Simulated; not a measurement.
For rock-salt SnTe (cubic form, which distorts at low temperature), PBE-D4 (PAW) gives:

- equilibrium lattice constant a: 6.306 Å
- enthalpy of formation: -0.288 eV/atom

Q: What does HSE06 (PAW) give for the same quantities?

A: 
- lattice constant a: 6.360 Å (goes up by 0.9 %)
- formation enthalpy: -0.328 eV/atom (moves by -0.040 eV/atom)

For comparison: lattice constant a 6.316 Å (measured, room temperature, not corrected to a static lattice; as tabulated in Maiti et al. (2022), arXiv:2109.01420); formation enthalpy -0.315 ± 0.004 eV/atom (measured, 298 K, copied from a table, unchecked, not corrected to a static lattice; as tabulated in Wang et al. (2021), doi:10.1038/s41598-021-94550-5).

Changes are worked out from the printed values.

Unless a cell is named, each level is at its own relaxed cell (PBE-D4 31.34, HSE06 32.16 Å³/atom).

Levels without +SOC leave out spin–orbit coupling, which shifts energies and cells of such heavy elements.

Caveats: a distance lies near a switch of the dispersion term, which can move the cell (PBE-D4); exact exchange on metals is sensitive to the k mesh and can open a false gap (HSE06); symmetry holds this phase in the static calculation, where it need not be a minimum (PBE-D4, HSE06). The program's density-functional and Hartree–Fock values are scalar-relativistic unless marked +SOC, with PAW data made under PBE.
